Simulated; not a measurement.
# C2HO radical: geometry and frequencies at several levels

The task, for C2HO radical: geometry and frequencies at several levels. Spin multiplicity 2.

Method: the levels named in each step.

## 1. The system as given

Bond lengths: C1–C2 1.279 Å, C2–O3 1.195 Å, C1–H4 1.079 Å. Angles: C1–C2–O3 180.0°, C2–C1–H4 180.0°.

Coordinates:

```xyz
4

C     0.0000    0.0000   -0.6683
C     0.0000    0.0000    0.6103
O     0.0000    0.0000    1.8056
H     0.0000    0.0000   -1.7477
```

## 2. Relaxation, HF/STO-3G

File input.yaml:

```yaml
crystal:
  periodic: [false, false, false]
  atoms:
    - { symbol: C, position_ang: [0.0, 0.0, -0.66827516] }
    - { symbol: C, position_ang: [0.0, 0.0, 0.61029198] }
    - { symbol: O, position_ang: [0.0, 0.0, 1.80563787] }
    - { symbol: H, position_ang: [0.0, 0.0, -1.74766468] }
magnetization:
  spin_polarized: true
  initial_magnetization: 1
basis:
  gaussian: { orbitals: STO-3G }
hamiltonian:
  xc: hf
relax:
  f_tol: 0.002
  max_steps: 150
```

On the command line:

```bash
dft run input.yaml --threads 2 --pin off --max-ram 5120MiB --backend cpu --events-out ev --progress --plain --runs-dir out
```

The runs that follow: Frequencies, HF/STO-3G; Relaxation, HF/6-31G*; Frequencies, HF/6-31G*; Relaxation, LDA/def2-SVP; Frequencies, LDA/def2-SVP; Relaxation, PBE-D4/def2-SVP; Frequencies, PBE-D4/def2-SVP; Relaxation, MP2/def2-TZVPP; Frequencies, MP2/def2-TZVPP.

Before running it: what results should come out? Wanted: C1–C2 at MP2/def2-TZVPP; C2–O3 at MP2/def2-TZVPP; frequencies at MP2/def2-TZVPP.

As calculated:

```
                     quantity              value
      C1–C2 at MP2/def2-TZVPP            1.272 Å
      C2–O3 at MP2/def2-TZVPP            1.167 Å
frequencies at MP2/def2-TZVPP  -472 to 3521 cm⁻¹
```

The C–C distance spreads over 0.074 Å, from HF/STO-3G (shortest) to PBE-D4/def2-SVP. The geometry at MP2/def2-TZVPP gives a rotational constant B of 10836 MHz for the commonest isotopes; measured is 10766 MHz (“Rotational spectroscopy of the HCCO and DCCO radicals in the millimeter and submillimeter range”, 2018, arxiv:1811.11602), a miss of +0.6 %. Ground-state constants hold zero-point motion. The misses by level: HF/STO-3G -5.6 % (1.8 s); HF/6-31G* +2.2 % (2.9 s); LDA/def2-SVP -1.3 % (3.3 s); PBE-D4/def2-SVP -2.3 % (4.5 s); MP2/def2-TZVPP +0.6 % (21 s). An imaginary mode remains, so this geometry is a saddle point. <S²> exceeds the pure value by up to 0.26: some mean fields break spin symmetry, which blurs their results.

**Sources of the measured values.**

“Rotational spectroscopy of the HCCO and DCCO radicals in the millimeter and submillimeter range”, 2018, arxiv:1811.11602 reports, for the gas of C2HO: rotational constant 10766 ± 0.0023 MHz.

Cost: 10 timed runs behind this (inputs of 4 atoms) needed 1.1 to 62 s of wall time each (median 3.3 s), on 2 threads of Arm Neoverse V1. Of these: LDA/def2-SVP relaxation, 1.8 s; PBE-D4/def2-SVP relaxation, 2.4 s; LDA/def2-SVP vibrational analysis, 5.7 s; PBE-D4/def2-SVP vibrational analysis, 8.6 s; MP2/def2-TZVPP relaxation, 11 s; MP2/def2-TZVPP vibrational analysis, 62 s. This isn't a like-for-like benchmark. The hosts were shared with other jobs. The program was a development build.
